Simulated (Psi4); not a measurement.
# M06-L/6-31G(d) (spherical functions) run of C4H8 (isobutene)

Aim: the vertical singlet–triplet gap of C4H8 (isobutene) at M06-L/6-31G* (spherical functions), from 2 runs. 

Program for the calculation: Psi4 1.11.

2 further runs of the same task are left out: 2 set aside as unsound or not needed.

**Experimental background.**

NIST CCCBDB quotes, for the gas: dipole moment 0.5 D.

The runs below are set against these values where they give the same quantity.

## (1) The structure to begin with

C4H8: 12 atoms, total charge 0, spin state singlet. SMILES: `C=C(C)C`. Geometry: relaxed at PBE0-D4/def2-TZVP.

Bond lengths: C1–C2 1.329 Å, C2–C3 1.496 Å, C2–C4 1.496 Å, C1–H5 1.085 Å, C1–H6 1.085 Å, C3–H7 1.095 Å, C3–H8 1.091 Å, C3–H9 1.095 Å, C4–H10 1.095 Å, C4–H11 1.091 Å, C4–H12 1.095 Å. Some angles: C1–C2–C3 122.2°, C1–C2–C4 122.2°, C3–C2–C4 115.7°, C2–C1–H5 121.4°, C2–C1–H6 121.4°, C2–C3–H7 110.8°, C2–C3–H8 111.8°, C2–C3–H9 110.8°, C2–C4–H10 110.8°, C2–C4–H11 111.8°.

## (2) Energy and gradient at M06-L/6-31G(d) (spherical functions)

run.py

```python
import numpy as np
from ase.calculators.psi4 import Psi4
from ase import Atoms

a = Atoms(['C', 'C', 'C', 'C', 'H', 'H', 'H', 'H', 'H', 'H', 'H', 'H'], positions=[
    [-0.574120, 1.411480, -0.250890],
    [-0.080110, 0.196690, -0.034980],
    [0.052960, -0.375770, 1.340390],
    [0.379100, -0.686080, -1.151630],
    [-0.665480, 1.815140, -1.253360],
    [-0.904100, 2.041770, 0.567700],
    [-0.516670, -1.306910, 1.430310],
    [-0.299190, 0.318290, 2.104310],
    [1.096630, -0.627710, 1.556930],
    [-0.178340, -1.628870, -1.155760],
    [0.254300, -0.208180, -2.123920],
    [1.435040, -0.949860, -1.029100],
])
calc = Psi4(atoms=a, method='m06-l', basis='6-31G*', memory='1600MB', num_threads=1, charge=0, multiplicity=1, label='c4h8')
calc.psi4.set_options({'puream': True, 'e_convergence': 1e-09, 'd_convergence': 1e-08, 'scf_type': 'pk', 'dft_radial_points': 99, 'dft_spherical_points': 590})
a.calc = calc

forces = a.get_forces()
print(f'energy: {a.get_potential_energy():.6f} eV')
print('forces / eV A^-1')
print(np.round(forces, 5))
```

The run is started by

```bash
$ python run.py
```

c4h8.dat, shortened:

```text
[...]
  Running in c1 symmetry.
[...]
  Nuclear repulsion =  120.176034512544092
[...]
  Multiplicity = 1
[...]
  Nalpha       = 16
  Nbeta        = 16
[...]
    Number of basis functions: 72
[...]
   @RKS iter   1:  -156.82135787571755   -2.90723e-01   1.11770e-02 ADIIS/DIIS
[...]
   @RKS iter  11:  -157.19015213460850   -6.53699e-13   7.50588e-09 DIIS
[...]
    Orbital Energies [Eh]
    ---------------------
    Doubly Occupied:
       1A    -10.060822     2A    -10.047208     3A    -10.047190
       4A    -10.032595     5A     -0.769392     6A     -0.657031
       7A     -0.640541     8A     -0.486271     9A     -0.414513
      10A     -0.405269    11A     -0.395725    12A     -0.351459
      13A     -0.334865    14A     -0.326638    15A     -0.304359
      16A     -0.215028
[...]
  @RKS Final Energy:  -157.19015213460850
   => Energetics <=
    Nuclear Repulsion Energy =            120.1760345125440921
    One-Electron Energy =                -447.5792287922691912
    Two-Electron Energy =                 194.9069172403870880
    DFT Exchange-Correlation Energy =     -24.6938750952704886
    Empirical Dispersion Energy =           0.0000000000000000
    VV10 Nonlocal Energy =                  0.0000000000000000
    Total Energy =                       -157.1901521346084962
[...]
 Multipole Moments:
 ------------------------------------------------------------------------------------
     Multipole            Electronic (a.u.)      Nuclear  (a.u.)        Total (a.u.)
 ------------------------------------------------------------------------------------
 L = 1.  Multiply by 2.5417464519 to convert [e a0] to [Debye]
 Dipole X            :         -0.4513234            0.5349890            0.0836656
 Dipole Y            :          1.1094554           -1.3155160           -0.2060607
 Dipole Z            :         -0.1972292            0.2338354            0.0366062
 Magnitude           :                                                    0.2253906
[...]
  -Total Gradient:
     Atom            X                  Y                   Z
    ------   -----------------  -----------------  -----------------
       1        0.001775151896    -0.004229144152     0.000758179912
       2       -0.002407085064     0.005822488086    -0.001039814660
       3        0.000186959106    -0.001087380412     0.003563778193
       4        0.001044533405    -0.001908556124    -0.003028270904
       5        0.000559667852    -0.001789932889     0.002341504437
       6        0.001066351580    -0.002286118718    -0.001619009794
       7        0.000945702143     0.002337244539    -0.001181256272
       8        0.000711598374    -0.001223647979    -0.002508010843
       9       -0.002151882331     0.001027011113    -0.001419266058
      10        0.000686271809     0.002574419824     0.000781631542
      11        0.000013863893    -0.000559467994     0.002821920718
      12       -0.002410523706     0.001272695584     0.000537613133
[...]
```

Standard output:

```text
energy: -4277.361909 eV
forces / eV A^-1
[[-0.09128  0.21747 -0.03899]
 [ 0.12378 -0.2994   0.05347]
 [-0.00961  0.05592 -0.18326]
 [-0.05371  0.09814  0.15572]
 [-0.02878  0.09204 -0.1204 ]
 [-0.05483  0.11756  0.08325]
 [-0.04863 -0.12019  0.06074]
 [-0.03659  0.06292  0.12897]
 [ 0.11065 -0.05281  0.07298]
 [-0.03529 -0.13238 -0.04019]
 [-0.00071  0.02877 -0.14511]
 [ 0.12395 -0.06544 -0.02765]]
```

Wall time 32 s (1 thread of Intel Xeon 6975P-C (Granite Rapids), shared host); peak memory 1.1 GiB.

## (3) The triplet: a single-point energy at UM06-L/6-31G(d) (spherical functions)

input.in

```
memory 1.6 GB

molecule {
  0 3
  C     -0.574120     1.411480    -0.250890
  C     -0.080110     0.196690    -0.034980
  C      0.052960    -0.375770     1.340390
  C      0.379100    -0.686080    -1.151630
  H     -0.665480     1.815140    -1.253360
  H     -0.904100     2.041770     0.567700
  H     -0.516670    -1.306910     1.430310
  H     -0.299190     0.318290     2.104310
  H      1.096630    -0.627710     1.556930
  H     -0.178340    -1.628870    -1.155760
  H      0.254300    -0.208180    -2.123920
  H      1.435040    -0.949860    -1.029100
  symmetry c1
}

set globals {
  basis                6-31G*
  reference            uks
  puream               true
  e_convergence        1e-09
  d_convergence        1e-08
  scf_type             pk
  dft_radial_points    99
  dft_spherical_points 590
  maxiter              100
}

energy("m06-l")
print_variables()
```

The run is started by

```bash
$ psi4 -i input.in -o input.out -n 1
```

input.out, shortened:

```text
[...]
  Running in c1 symmetry.
[...]
  Nuclear repulsion =  120.176034512544092
[...]
  Multiplicity = 3
[...]
  Nalpha       = 17
  Nbeta        = 15
[...]
    Number of basis functions: 72
[...]
   @UKS iter   1:  -156.66054658675378   -1.29912e-01   1.10520e-02 ADIIS/DIIS
[...]
   @UKS iter  12:  -157.02795563886059   -7.02016e-12   6.37931e-09 DIIS
[...]
   @S^2 Observed:                2.011201839E+00
[...]
    Orbital Energies [Eh]
    ---------------------
    Alpha Occupied:
       1A    -10.047178     2A    -10.044742     3A    -10.044725
       4A    -10.044460     5A     -0.789895     6A     -0.660732
       7A     -0.654606     8A     -0.499890     9A     -0.426390
      10A     -0.408579    11A     -0.406275    12A     -0.350968
      13A     -0.338447    14A     -0.333306    15A     -0.303663
      16A     -0.271207    17A     -0.050347
    Alpha Virtual:
      18A      0.099028    19A      0.132744    20A      0.137416
      21A      0.155364    22A      0.159338    23A      0.170012
      24A      0.170157    25A      0.205434    26A      0.207277
[...]
  @UKS Final Energy:  -157.02795563886059
   => Energetics <=
    Nuclear Repulsion Energy =            120.1760345125440921
    One-Electron Energy =                -447.3614363518678374
    Two-Electron Energy =                 194.9181597024279426
    DFT Exchange-Correlation Energy =     -24.7607135019647977
    Empirical Dispersion Energy =           0.0000000000000000
    VV10 Nonlocal Energy =                  0.0000000000000000
    Total Energy =                       -157.0279556388605897
[...]
 Multipole Moments:
 ------------------------------------------------------------------------------------
     Multipole            Electronic (a.u.)      Nuclear  (a.u.)        Total (a.u.)
 ------------------------------------------------------------------------------------
 L = 1.  Multiply by 2.5417464519 to convert [e a0] to [Debye]
 Dipole X            :         -0.5086506            0.5349890            0.0263384
 Dipole Y            :          1.2503798           -1.3155160           -0.0651362
 Dipole Z            :         -0.2222773            0.2338354            0.0115582
 Magnitude           :                                                    0.0712042
[...]
```

Run time: 43 s. Hardware: 1 thread of Intel Xeon 6975P-C (Granite Rapids), shared host; peak memory 1.1 GiB.

## (4) Results

At M06-L/6-31G* (spherical functions):

| quantity | value |
| --- | --- |
| singlet: total energy | -157.19015 Eh |
| singlet: dipole moment | 0.57 D |
| singlet: HOMO energy | -5.85 eV |
| singlet: LUMO energy | 0.21 eV |
| singlet: HOMO–LUMO gap | 6.06 eV |
| singlet: largest force on an atom | 0.328 eV/Å |
| triplet: total energy | -157.02796 Eh |
| triplet: dipole moment | 0.18 D |
| triplet: HOMO energy (highest over α and β) | -1.37 eV |
| triplet: ⟨S²⟩ | 2.011 |
| vertical energy of the triplet above the singlet | 4.414 eV |

**Reading.** At this shape the triplet lies 4.41 eV (426 kJ/mol) above the singlet. The largest force (singlet) is 0.33 eV/Å: the shape isn't a stationary point for this species at this level. At M06-L/6-31G*: The measured dipole moment is 0.50 D (NIST CCCBDB); the computed value is 0.07 D (15 %) too high.
